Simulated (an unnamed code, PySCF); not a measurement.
Species: AlF3, charge 0, singlet. AlF3 (SMILES [F][Al]([F])[F]).
B3LYP-D3(BJ)/def2-TZVP minimum from the unnamed code:
```
Al
F 1 1.6342
F 1 1.6342 2 120.00
F 1 1.6342 2 120.00 3 -180.00
```

Total energies in hartree (unnamed code). Open shells are spin-unrestricted; no spin-orbit coupling. Correlated methods leave the cores frozen. No relativity. For partners of very few electrons the exact lower level stands in for a higher one.

| species | HF/cc-pV(T+d)Z | CCSD(T)/cc-pV(T+d)Z | HF/cc-pV(Q+d)Z | CCSD(T)/cc-pV(Q+d)Z | CCSD(T)/cc-pV(D+d)Z | CCSDT(Q)/cc-pV(D+d)Z |
|---|---|---|---|---|---|---|
| 1: AlF3 (SMILES [F][Al]([F])[F]) | -540.60056 | -541.45105 | -540.63548 | -541.56312 | -541.10877 | -541.11069 |
| 2: Al (doublet) | -241.87908 | -241.93131 | -241.88044 | -241.93374 | -241.92191 | -241.92229 |
| 3: F (doublet) | -99.40552 | -99.62036 | -99.41377 | -99.65026 | -99.52757 | -99.52776 |

### Question
Work out the enthalpy of formation at 298 K (by atomisation, with ideal-gas terms from PySCF's Hessian at B3LYP-D3(BJ)/def2-TZVP and the atoms' measured values of the G2/97 table; no spin-orbit terms) in kcal/mol: take Hartree-Fock from cc-pV(Q+d)Z, extrapolate the CCSD(T) correlation energy as X^-3 (X = 3, 4), and add CCSDT(Q) - CCSD(T) in cc-pV(D+d)Z. The further terms named in the bracket sum to +0.21932 hartree. 1 hartree = 627.51 kcal/mol.

### Answer

Species 1: correlation (64·(-0.92764) - 27·(-0.85049))/37 = -0.98394; step -0.00192; E1 = -540.63548 + (-0.98394) + (-0.00192) = -541.62134
Species 2: correlation (64·(-0.05330) - 27·(-0.05223))/37 = -0.05408; step -0.00038; E2 = -241.88044 + (-0.05408) + (-0.00038) = -241.93490
Species 3: correlation (64·(-0.23649) - 27·(-0.21484))/37 = -0.25229; step -0.00019; E3 = -99.41377 + (-0.25229) + (-0.00019) = -99.66625
+1·E1 -1·E2 -3·E3 +0.21932 = -0.46837 hartree = -293.9 kcal/mol. Measured: -289.0 kcal/mol, -1209.2 kJ/mol (G2/97 table in ASE (Curtiss et al.)); atomic spin-orbit terms, which the calculations lack, would raise the computed values. The composite differs from it by -4.9 kcal/mol; core, relativistic and spin-orbit terms are not in it. AlF3 has no other conformer to blame. Part of the gap may come from the table's enthalpy of formation of the Al atom, which enters the result in full and which later work puts higher.
